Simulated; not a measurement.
# The beryllium atom (singlet): density functionals in cc-pVQZ

What do functionals of several rungs give for the beryllium atom (singlet)?

Program: an electronic-structure code, Gaussian basis. Level of theory: cc-pVQZ, all electrons in the functionals, frozen cores in the correlation of double hybrids and RPA. These are calculated values, not measurements.

Plan: SPW92, PBE, BLYP, revPBE, r2SCAN, B97M-V, PBE0, B3LYP, r2SCANh, r2SCAN0, BHLYP, CAM-B3LYP, wB97X-V, wB97M-V, HSE06, B2PLYP, PBE-QIDH, RPA-PBE.

**1. The atom**

A free atom, in its lowest state of this spin that the program finds.

1 atom, charge 0, spin multiplicity 1.

No dispersion term is added; B97M-V, wB97X-V, wB97M-V hold VV10 nonlocal correlation. B3LYP takes the VWN-RPA correlation. HSE06 is the plane-wave form.

**2. SPW92 (unrestricted)**

Input file in.yaml:

```yaml
crystal:
  periodic: [false, false, false]
  atoms:
    - {symbol: Be, position_ang: [0.000000, 0.000000, 0.000000]}
basis:
  gaussian: {orbitals: cc-pVQZ}
magnetization: {spin_polarized: true, initial_magnetization: 0}
hamiltonian: {xc: {name: SPW92}}
```

On the command line:

```sh
$ dft run in.yaml --threads 1 --pin off --events-out ev --progress --plain --max-ram 2393MiB
```

Output:

```text
Functional definition: SPW92
  name "SPW92"
  cite "Dirac, Proc. Camb. Phil. Soc. 26, 376 (1930) doi:10.1017/S0305004100016108"
  cite "Slater, Phys. Rev. 81, 385 (1951) doi:10.1103/PhysRev.81.385"
  cite "Perdew & Wang, Phys. Rev. B 45, 13244 (1992) doi:10.1103/PhysRevB.45.13244"
  exchange = slater_x
  correlation = pw_c
189 factors; their error is unknown
mean field evaluation 1: about -393.0951 eV, gradient 1.1e0 eV
mean field evaluation 2: about -393.0962 eV, gradient 1.8e-1 eV
mean field evaluation 4: about -393.0894 eV, gradient 1.8e-2 eV
mean field evaluation 8: about -393.0894 eV, gradient 3.6e-5 eV
mean field -393.08937474 eV, -14.4457680762 hartree, gradient 3.6e-5 eV, S^2 0.000000; 0 other end points of the search recorded, 0 dependent functions left out
reference -393.08940059 eV, -14.4457690261 hartree; 2, 2 occupied and 53, 53 virtual orbitals, 189 factors
Total energy: -393.08940059 eV, -14.4457690261 hartree
```

It took 0.18 s on 1 thread of Intel Xeon Platinum 8259CL at 2.50GHz, shared host.

From the report: ⟨S²⟩ of the determinant 0.000 (pure singlet: 0.00).

**3. PBE (unrestricted)**

Edit in.yaml of step 2 so:

```diff
@@ -7,2 +7,3 @@
 magnetization: {spin_polarized: true, initial_magnetization: 0}
-hamiltonian: {xc: {name: SPW92}}
+hamiltonian: {xc: {name: PBE}}
+output: {orbitals: {seedname: orbitals}}
```

Same command.

Output:

```text
Functional definition: PBE
  name "PBE"
  cite "Perdew, Burke & Ernzerhof, Phys. Rev. Lett. 77, 3865 (1996) doi:10.1103/PhysRevLett.77.3865"
  parent pbe
  parameter kappa = 0.804
  parameter beta = 0.06672455060314922
  exchange = pbe_x(kappa = kappa, mu = beta*pi^2/3)
  correlation = pbe_c(beta = beta)
189 factors; their error is unknown
mean field evaluation 1: about -398.0811 eV, gradient 2.6e-1 eV
mean field evaluation 2: about -398.0815 eV, gradient 4.2e-2 eV
mean field evaluation 4: about -398.0745 eV, gradient 6.0e-3 eV
mean field evaluation 8: about -398.0745 eV, gradient 6.2e-6 eV
mean field -398.07452303 eV, -14.6289688966 hartree, gradient 6.2e-6 eV, S^2 0.000000; 1 other end points of the search recorded, 0 dependent functions left out
reference -398.07454974 eV, -14.6289698784 hartree; 2, 2 occupied and 53, 53 virtual orbitals, 189 factors
Total energy: -398.07454974 eV, -14.6289698784 hartree
```

Wall time 0.36 s (1 thread of Intel Xeon Platinum 8259CL at 2.50GHz, shared host).

From the report: ⟨S²⟩ of the determinant 0.000 (pure singlet: 0.00).

**4. BLYP (unrestricted)**

Edit in.yaml of step 3 so:

```diff
@@ -7,3 +7,2 @@
 magnetization: {spin_polarized: true, initial_magnetization: 0}
-hamiltonian: {xc: {name: PBE}}
-output: {orbitals: {seedname: orbitals}}
+hamiltonian: {xc: {name: BLYP}}
```

The command is unchanged.

Output:

```text
Functional definition: BLYP
  name "BLYP"
  cite "Becke, Phys. Rev. A 38, 3098 (1988) doi:10.1103/PhysRevA.38.3098"
  cite "Lee, Yang & Parr, Phys. Rev. B 37, 785 (1988) doi:10.1103/PhysRevB.37.785"
  parameter beta = 0.0042
  parameter a = 0.04918
  parameter b = 0.132
  parameter c = 0.2533
  parameter d = 0.349
  exchange = b88_x(beta = beta)
  correlation = lyp_c(a = a, b = b, c = c, d = d)
189 factors; their error is unknown
mean field evaluation 1: about -398.9351 eV, gradient 2.4e-1 eV
mean field evaluation 2: about -398.9360 eV, gradient 9.9e-2 eV
mean field evaluation 4: about -398.9293 eV, gradient 9.0e-3 eV
mean field evaluation 8: about -398.9293 eV, gradient 8.2e-6 eV
mean field -398.92932524 eV, -14.6603822987 hartree, gradient 8.2e-6 eV, S^2 0.000000; 1 other end points of the search recorded, 0 dependent functions left out
reference -398.92952990 eV, -14.6603898195 hartree; 2, 2 occupied and 53, 53 virtual orbitals, 189 factors
Total energy: -398.92952990 eV, -14.6603898195 hartree
```

Run time: 0.36 s. Hardware: 1 thread of Intel Xeon Platinum 8259CL at 2.50GHz, shared host.

From the report: ⟨S²⟩ of the determinant 0.000 (pure singlet: 0.00).

**5. revPBE (unrestricted)**

Edit in.yaml of step 4 so:

```diff
@@ -7,2 +7,2 @@
 magnetization: {spin_polarized: true, initial_magnetization: 0}
-hamiltonian: {xc: {name: BLYP}}
+hamiltonian: {xc: {name: revPBE}}
```

The command is unchanged.

Output:

```text
Functional definition: revPBE
  name "revPBE"
  cite "Zhang & Yang, Phys. Rev. Lett. 80, 890 (1998) doi:10.1103/PhysRevLett.80.890"
  cite "Perdew, Burke & Ernzerhof, Phys. Rev. Lett. 77, 3865 (1996) doi:10.1103/PhysRevLett.77.3865"
  parameter kappa = 1.245
  parameter beta = 0.06672455060314922
  exchange = pbe_x(kappa = kappa, mu = beta*pi^2/3)
  correlation = pbe_c(beta = beta)
189 factors; their error is unknown
mean field evaluation 1: about -399.0181 eV, gradient 1.7e-1 eV
mean field evaluation 2: about -399.0185 eV, gradient 4.7e-2 eV
mean field evaluation 4: about -399.0113 eV, gradient 2.8e-3 eV
mean field evaluation 8: about -399.0113 eV, gradient 1.1e-5 eV
mean field -399.01127644 eV, -14.6633939498 hartree, gradient 1.1e-5 eV, S^2 0.000000; 1 other end points of the search recorded, 0 dependent functions left out
reference -399.01130957 eV, -14.6633951671 hartree; 2, 2 occupied and 53, 53 virtual orbitals, 189 factors
Total energy: -399.01130957 eV, -14.6633951671 hartree
```

Wall time 0.39 s (1 thread of Intel Xeon Platinum 8259CL at 2.50GHz, shared host).

From the report: ⟨S²⟩ of the determinant 0.000 (pure singlet: 0.00).

**6. r2SCAN (unrestricted)**

Edit in.yaml of step 5 so:

```diff
@@ -7,2 +7,2 @@
 magnetization: {spin_polarized: true, initial_magnetization: 0}
-hamiltonian: {xc: {name: revPBE}}
+hamiltonian: {xc: {name: r2SCAN}}
```

The command is unchanged.

Output:

```text
Functional definition: r2SCAN
  name "r2SCAN"
  cite "Furness, Kaplan, Ning, Perdew & Sun, J. Phys. Chem. Lett. 11, 8208 (2020) doi:10.1021/acs.jpclett.0c02405"
  cite "Furness, Kaplan, Ning, Perdew & Sun, J. Phys. Chem. Lett. 11, 9248 (2020) doi:10.1021/acs.jpclett.0c03077"
  parent r2scan
  parameter k0 = 0.174
  parameter k1 = 0.065
  parameter a1 = 4.9479
  exchange = r2scan_x(k0 = k0, k1 = k1, a1 = a1)
  correlation = r2scan_c
189 factors; their error is unknown
mean field evaluation 1: about -398.6141 eV, gradient 1.1e-1 eV
mean field evaluation 2: about -398.6142 eV, gradient 1.3e-2 eV
mean field evaluation 4: about -398.6080 eV, gradient 8.8e-3 eV
mean field evaluation 8: about -398.6080 eV, gradient 9.3e-7 eV
mean field evaluation 16: about -397.7965 eV, gradient 3.9e0 eV
mean field -398.60798284 eV, -14.6485731830 hartree, gradient 2.0e-6 eV, S^2 0.000000; 2 other end points of the search recorded, 0 dependent functions left out
reference -398.60800152 eV, -14.6485738695 hartree; 2, 2 occupied and 53, 53 virtual orbitals, 189 factors
Total energy: -398.60800152 eV, -14.6485738695 hartree
```

It took 1.2 s on 1 thread of Intel Xeon Platinum 8259CL at 2.50GHz, shared host.

From the report: ⟨S²⟩ of the determinant 0.000 (pure singlet: 0.00).

**7. B97M-V (unrestricted)**

Edit in.yaml of step 6 so:

```diff
@@ -7,2 +7,2 @@
 magnetization: {spin_polarized: true, initial_magnetization: 0}
-hamiltonian: {xc: {name: r2SCAN}}
+hamiltonian: {xc: {name: B97M-V}}
```

The command is unchanged.

Output:

```text
Functional definition: B97M-V
  name "B97M-V"
  cite "Mardirossian & Head-Gordon, J. Chem. Phys. 142, 074111 (2015) doi:10.1063/1.4907719"
  cite "Becke, J. Chem. Phys. 107, 8554 (1997) doi:10.1063/1.475007"
  cite "Vydrov & Van Voorhis, J. Chem. Phys. 133, 244103 (2010) doi:10.1063/1.3521275"
  # Of w^i u^j: cxij and so on, Table III.
  parameter cx00 = 1.000
  parameter cx01 = 1.308
  parameter cx02 = 1.901
  parameter cx10 = 0.416
  parameter cx11 = 3.070
  parameter css00 = 1.000
  parameter css02 = -1.855
  parameter css10 = -5.668
  parameter css32 = -20.497
  parameter css42 = -20.364
  parameter cos00 = 1.000
  parameter cos01 = 1.573
  parameter cos03 = -6.298
  parameter cos10 = 2.535
  parameter cos32 = -6.427
  parameter b = 6.0
  parameter c = 0.01
  gx(w, u) = cx00 + cx01*u + cx02*u^2 + (cx10 + cx11*u)*w
  gss(w, u) = css00 + css02*u^2 + css10*w + (css32*w^3 + css42*w^4)*u^2
  gos(w, u) = cos00 + cos01*u + cos03*u^3 + cos10*w + cos32*w^3*u^2
  exchange = spin_sum(e_x_unif_s*gx(b97_w, b97_u_x))
  correlation = spin_sum(e_c_pw_mod_same_spin*gss(b97_w, b97_u_same))
      + integral(e_c_pw_mod_opposite_spin*gos(b97_w_opposite, b97_u_opposite)) + vv10(b, c)
189 factors; their error is unknown
mean field evaluation 1: about -399.7117 eV, gradient 1.5e-1 eV
mean field evaluation 2: about -399.7118 eV, gradient 2.3e-2 eV
mean field evaluation 4: about -399.7051 eV, gradient 1.9e-3 eV
mean field evaluation 8: about -399.7051 eV, gradient 1.6e-5 eV
mean field -399.70511539 eV, -14.6888920608 hartree, gradient 1.6e-5 eV, S^2 0.000000; 0 other end points of the search recorded, 0 dependent functions left out
reference -399.70515577 eV, -14.6888935448 hartree; 2, 2 occupied and 53, 53 virtual orbitals, 189 factors
Total energy: -399.70515577 eV, -14.6888935448 hartree
```

It took 0.81 s on 1 thread of Intel Xeon Platinum 8259CL at 2.50GHz, shared host.

From the report: ⟨S²⟩ of the determinant 0.000 (pure singlet: 0.00).

**8. PBE0 (unrestricted)**

Edit in.yaml of step 7 so:

```diff
@@ -7,2 +7,3 @@
 magnetization: {spin_polarized: true, initial_magnetization: 0}
-hamiltonian: {xc: {name: B97M-V}}
+hamiltonian: {xc: {name: PBE0}}
+output: {orbitals: {seedname: orbitals}}
```

Launched as before.

Output:

```text
Functional definition: PBE0
  name "PBE0"
  cite "Adamo & Barone, J. Chem. Phys. 110, 6158 (1999) doi:10.1063/1.478522"
  cite "Perdew, Burke & Ernzerhof, Phys. Rev. Lett. 77, 3865 (1996) doi:10.1103/PhysRevLett.77.3865"
  parent pbe
  parameter a = 0.25
  parameter kappa = 0.804
  parameter beta = 0.06672455060314922
  exchange = (1 - a)*pbe_x(kappa = kappa, mu = beta*pi^2/3) + a*exact_x
  correlation = pbe_c(beta = beta)
189 factors; their error is unknown
mean field evaluation 1: about -398.2749 eV, gradient 1.2e-1 eV
mean field evaluation 2: about -398.2749 eV, gradient 4.0e-3 eV
mean field evaluation 4: about -398.2688 eV, gradient 3.1e-3 eV
mean field evaluation 8: about -398.2688 eV, gradient 1.9e-5 eV
mean field -398.26884638 eV, -14.6361101482 hartree, gradient 1.9e-5 eV, S^2 0.000000; 1 other end points of the search recorded, 0 dependent functions left out
reference -398.26886635 eV, -14.6361108821 hartree; 2, 2 occupied and 53, 53 virtual orbitals, 189 factors
Total energy: -398.26886635 eV, -14.6361108821 hartree
```

It took 0.39 s on 1 thread of Intel Xeon Platinum 8259CL at 2.50GHz, shared host.

From the report: ⟨S²⟩ of the determinant 0.000 (pure singlet: 0.00).

**9. B3LYP (unrestricted)**

Edit in.yaml of step 8 so:

```diff
@@ -7,3 +7,2 @@
 magnetization: {spin_polarized: true, initial_magnetization: 0}
-hamiltonian: {xc: {name: PBE0}}
-output: {orbitals: {seedname: orbitals}}
+hamiltonian: {xc: {name: B3LYP}}
```

The command is unchanged.

Output:

```text
Functional definition: B3LYP
  name "B3LYP"
  cite "Stephens, Devlin, Chabalowski & Frisch, J. Phys. Chem. 98, 11623 (1994) doi:10.1021/j100096a001"
  cite "Becke, Phys. Rev. A 38, 3098 (1988) doi:10.1103/PhysRevA.38.3098"
  cite "Lee, Yang & Parr, Phys. Rev. B 37, 785 (1988) doi:10.1103/PhysRevB.37.785"
  cite "Vosko, Wilk & Nusair, Can. J. Phys. 58, 1200 (1980) doi:10.1139/p80-159"
  parameter a0 = 0.2
  parameter ax = 0.72
  parameter ac = 0.81
  exchange = (1 - a0 - ax)*slater_x + ax*b88_x + a0*exact_x
  correlation = (1 - ac)*vwn_rpa_c + ac*lyp_c
189 factors; their error is unknown
mean field evaluation 1: about -399.2682 eV, gradient 1.4e-1 eV
mean field evaluation 2: about -399.2684 eV, gradient 2.6e-2 eV
mean field evaluation 4: about -399.2624 eV, gradient 4.9e-3 eV
mean field evaluation 8: about -399.2624 eV, gradient 7.6e-6 eV
mean field -399.26241223 eV, -14.6726230198 hartree, gradient 7.6e-6 eV, S^2 0.000000; 1 other end points of the search recorded, 0 dependent functions left out
reference -399.26256451 eV, -14.6726286160 hartree; 2, 2 occupied and 53, 53 virtual orbitals, 189 factors
Total energy: -399.26256451 eV, -14.6726286160 hartree
```

It took 0.39 s on 1 thread of Intel Xeon Platinum 8259CL at 2.50GHz, shared host.

From the report: ⟨S²⟩ of the determinant 0.000 (pure singlet: 0.00).

**10. r2SCANh (unrestricted)**

Edit in.yaml of step 9 so:

```diff
@@ -7,2 +7,2 @@
 magnetization: {spin_polarized: true, initial_magnetization: 0}
-hamiltonian: {xc: {name: B3LYP}}
+hamiltonian: {xc: {name: r2SCANh}}
```

Launched as before.

Output:

```text
Functional definition: r2SCANh
  name "r2SCANh"
  cite "Bursch, Neugebauer, Ehlert & Grimme, J. Chem. Phys. 156, 134105 (2022) doi:10.1063/5.0086040"
  cite "Furness, Kaplan, Ning, Perdew & Sun, J. Phys. Chem. Lett. 11, 8208 (2020) doi:10.1021/acs.jpclett.0c02405"
  cite "Furness, Kaplan, Ning, Perdew & Sun, J. Phys. Chem. Lett. 11, 9248 (2020) doi:10.1021/acs.jpclett.0c03077"
  parent r2scan
  parameter a = 0.1
  parameter k0 = 0.174
  parameter k1 = 0.065
  parameter a1 = 4.9479
  exchange = (1 - a)*r2scan_x(k0 = k0, k1 = k1, a1 = a1) + a*exact_x
  correlation = r2scan_c
189 factors; their error is unknown
mean field evaluation 1: about -398.6323 eV, gradient 1.0e-1 eV
mean field evaluation 2: about -398.6324 eV, gradient 1.2e-2 eV
mean field evaluation 4: about -398.6269 eV, gradient 8.0e-3 eV
mean field evaluation 8: about -398.6269 eV, gradient 1.0e-6 eV
mean field evaluation 16: about -397.8060 eV, gradient 3.9e0 eV
mean field -398.62685336 eV, -14.6492666618 hartree, gradient 5.0e-6 eV, S^2 0.000000; 2 other end points of the search recorded, 0 dependent functions left out
reference -398.62687029 eV, -14.6492672843 hartree; 2, 2 occupied and 53, 53 virtual orbitals, 189 factors
Total energy: -398.62687029 eV, -14.6492672843 hartree
```

It took 1.2 s on 1 thread of Intel Xeon Platinum 8259CL at 2.50GHz, shared host.

From the report: ⟨S²⟩ of the determinant 0.000 (pure singlet: 0.00).

**11. r2SCAN0 (unrestricted)**

Edit in.yaml of step 10 so:

```diff
@@ -7,2 +7,2 @@
 magnetization: {spin_polarized: true, initial_magnetization: 0}
-hamiltonian: {xc: {name: r2SCANh}}
+hamiltonian: {xc: {name: r2SCAN0}}
```

Same command.

Output:

```text
Functional definition: r2SCAN0
  name "r2SCAN0"
  cite "Bursch, Neugebauer, Ehlert & Grimme, J. Chem. Phys. 156, 134105 (2022) doi:10.1063/5.0086040"
  cite "Furness, Kaplan, Ning, Perdew & Sun, J. Phys. Chem. Lett. 11, 8208 (2020) doi:10.1021/acs.jpclett.0c02405"
  cite "Furness, Kaplan, Ning, Perdew & Sun, J. Phys. Chem. Lett. 11, 9248 (2020) doi:10.1021/acs.jpclett.0c03077"
  parent r2scan
  parameter a = 0.25
  parameter k0 = 0.174
  parameter k1 = 0.065
  parameter a1 = 4.9479
  exchange = (1 - a)*r2scan_x(k0 = k0, k1 = k1, a1 = a1) + a*exact_x
  correlation = r2scan_c
189 factors; their error is unknown
mean field evaluation 1: about -398.6603 eV, gradient 9.9e-2 eV
mean field evaluation 2: about -398.6556 eV, gradient 1.4e-1 eV
mean field evaluation 4: about -398.6558 eV, gradient 2.6e-3 eV
mean field evaluation 8: about -398.6558 eV, gradient 2.4e-5 eV
mean field evaluation 16: about -397.8242 eV, gradient 3.8e0 eV
mean field -398.65575586 eV, -14.6503288094 hartree, gradient 2.8e-6 eV, S^2 0.000000; 2 other end points of the search recorded, 0 dependent functions left out
reference -398.65577018 eV, -14.6503293354 hartree; 2, 2 occupied and 53, 53 virtual orbitals, 189 factors
Total energy: -398.65577018 eV, -14.6503293354 hartree
```

It took 1.3 s on 1 thread of Intel Xeon Platinum 8259CL at 2.50GHz, shared host.

From the report: ⟨S²⟩ of the determinant 0.000 (pure singlet: 0.00).

**12. BHLYP (unrestricted)**

Edit in.yaml of step 11 so:

```diff
@@ -7,2 +7,2 @@
 magnetization: {spin_polarized: true, initial_magnetization: 0}
-hamiltonian: {xc: {name: r2SCAN0}}
+hamiltonian: {xc: {name: BHLYP}}
```

Same command.

Output:

```text
Functional definition: BHLYP
  name "BHLYP"
  cite "Becke, J. Chem. Phys. 98, 1372 (1993) doi:10.1063/1.464304"
  cite "Becke, Phys. Rev. A 38, 3098 (1988) doi:10.1103/PhysRevA.38.3098"
  cite "Lee, Yang & Parr, Phys. Rev. B 37, 785 (1988) doi:10.1103/PhysRevB.37.785"
  parameter a = 0.5
  exchange = (1 - a)*b88_x + a*exact_x
  correlation = lyp_c
189 factors; their error is unknown
mean field evaluation 1: about -399.0239 eV, gradient 1.2e-1 eV
mean field evaluation 2: about -399.0239 eV, gradient 5.9e-3 eV
mean field evaluation 4: about -399.0192 eV, gradient 1.0e-3 eV
mean field evaluation 8: about -399.0192 eV, gradient 4.3e-6 eV
mean field -399.01917234 eV, -14.6636841185 hartree, gradient 4.3e-6 eV, S^2 0.000000; 1 other end points of the search recorded, 0 dependent functions left out
reference -399.01927531 eV, -14.6636879027 hartree; 2, 2 occupied and 53, 53 virtual orbitals, 189 factors
Total energy: -399.01927531 eV, -14.6636879027 hartree
```

Wall time 0.48 s (1 thread of Intel Xeon Platinum 8259CL at 2.50GHz, shared host).

From the report: ⟨S²⟩ of the determinant 0.000 (pure singlet: 0.00).

**13. CAM-B3LYP (unrestricted)**

Edit in.yaml of step 12 so:

```diff
@@ -7,2 +7,2 @@
 magnetization: {spin_polarized: true, initial_magnetization: 0}
-hamiltonian: {xc: {name: BHLYP}}
+hamiltonian: {xc: {name: CAM-B3LYP}}
```

Launched as before.

Output:

```text
Functional definition: CAM-B3LYP
  name "CAM-B3LYP"
  cite "Yanai, Tew & Handy, Chem. Phys. Lett. 393, 51 (2004) doi:10.1016/j.cplett.2004.06.011"
  cite "Iikura, Tsuneda, Yanai & Hirao, J. Chem. Phys. 115, 3540 (2001) doi:10.1063/1.1383587"
  cite "Becke, Phys. Rev. A 38, 3098 (1988) doi:10.1103/PhysRevA.38.3098"
  cite "Lee, Yang & Parr, Phys. Rev. B 37, 785 (1988) doi:10.1103/PhysRevB.37.785"
  cite "Vosko, Wilk & Nusair, Can. J. Phys. 58, 1200 (1980) doi:10.1139/p80-159"
  parameter alpha = 0.19
  parameter beta = 0.46
  parameter omega = 0.33/bohr
  parameter ac = 0.81
  # Exact exchange under (alpha + beta erf(omega r))/r, Becke's under what is left of 1/r.
  exchange = (1 - alpha - beta)*b88_x + beta*b88_x_sr(omega) + alpha*exact_x + beta*exact_x_lr(omega)
  correlation = (1 - ac)*vwn5_c + ac*lyp_c
189 factors; their error is unknown
66 factors; integrals over basis functions are off by at most 9.0e-5 eV
mean field evaluation 1: about -398.6421 eV, gradient 1.9e-1 eV
mean field evaluation 2: about -398.6422 eV, gradient 1.9e-1 eV
mean field evaluation 4: about -398.6361 eV, gradient 2.0e-2 eV
mean field evaluation 8: about -398.6361 eV, gradient 3.2e-5 eV
mean field -398.63612823 eV, -14.6496075072 hartree, gradient 3.2e-5 eV, S^2 0.000000; 1 other end points of the search recorded, 0 dependent functions left out
reference -398.63620283 eV, -14.6496102486 hartree; 2, 2 occupied and 53, 53 virtual orbitals, 189 factors
Total energy: -398.63620283 eV, -14.6496102486 hartree
```

It took 0.48 s on 1 thread of Intel Xeon Platinum 8259CL at 2.50GHz, shared host.

From the report: ⟨S²⟩ of the determinant 0.000 (pure singlet: 0.00).

**14. wB97X-V (unrestricted)**

Edit in.yaml of step 13 so:

```diff
@@ -7,2 +7,2 @@
 magnetization: {spin_polarized: true, initial_magnetization: 0}
-hamiltonian: {xc: {name: CAM-B3LYP}}
+hamiltonian: {xc: {name: wB97X-V}}
```

The command is unchanged.

Output:

```text
Functional definition: wB97X-V
  name "wB97X-V"
  cite "Mardirossian & Head-Gordon, Phys. Chem. Chem. Phys. 16, 9904 (2014) doi:10.1039/C3CP54374A"
  cite "Becke, J. Chem. Phys. 107, 8554 (1997) doi:10.1063/1.475007"
  cite "Vydrov & Van Voorhis, J. Chem. Phys. 133, 244103 (2010) doi:10.1063/1.3521275"
  parameter omega = 0.3/bohr
  parameter cx = 0.167
  parameter cx1 = 0.603
  parameter cx2 = 1.194
  parameter css0 = 0.556
  parameter css1 = -0.257
  parameter cos0 = 1.219
  parameter cos1 = -1.850
  parameter b = 6.0
  parameter c = 0.01
  exchange = spin_sum(e_x_unif_sr(omega)*poly(b97_u_x, 1 - cx, cx1, cx2)) + cx*exact_x_sr(omega) + exact_x_lr(omega)
  correlation = spin_sum(e_c_pw_same_spin*poly(b97_u_same, css0, css1))
      + integral(e_c_pw_opposite_spin*poly(b97_u_opposite, cos0, cos1)) + vv10(b, c)
189 factors; their error is unknown
62 factors; integrals over basis functions are off by at most 1.2e-4 eV
mean field evaluation 1: about -398.9928 eV, gradient 2.3e-1 eV
mean field evaluation 2: about -398.9929 eV, gradient 2.3e-1 eV
mean field evaluation 4: about -398.9873 eV, gradient 4.5e-2 eV
mean field evaluation 8: about -398.9873 eV, gradient 2.0e-5 eV
mean field -398.98730257 eV, -14.6625129263 hartree, gradient 2.0e-5 eV, S^2 0.000000; 1 other end points of the search recorded, 0 dependent functions left out
reference -398.98730122 eV, -14.6625128766 hartree; 2, 2 occupied and 53, 53 virtual orbitals, 189 factors
Total energy: -398.98730122 eV, -14.6625128766 hartree
```

Wall time 1.1 s (1 thread of Intel Xeon Platinum 8259CL at 2.50GHz, shared host).

From the report: ⟨S²⟩ of the determinant 0.000 (pure singlet: 0.00).

(Continued in part 2 of 2.)
